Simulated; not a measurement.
Q: CeO$_{2}$ (fluorite, space group No. 225) is relaxed with PBE in a plane-wave PAW code. What lattice parameters of the conventional cell result?

A: a = 5.465 Å.

Q: Is it a metal or does it have a gap at this level?

A: A gap of 1.87 eV, indirect.

Measured, for comparison: a (Å) 5.391 [0 K or low temperature; 0 K; as given in arXiv:2411.06536] against 5.465. The calculation is for a static lattice.

Space group Fm-3m (fluorite). Symmetry was held in the PBE relaxation. No spin polarisation was allowed. The 4f shell is in the valence. No Hubbard U is applied. Scalar-relativistic: spin–orbit coupling is off unless named, which matters more the heavier the elements.

Potentials: the earlier of the program's two PAW sets.
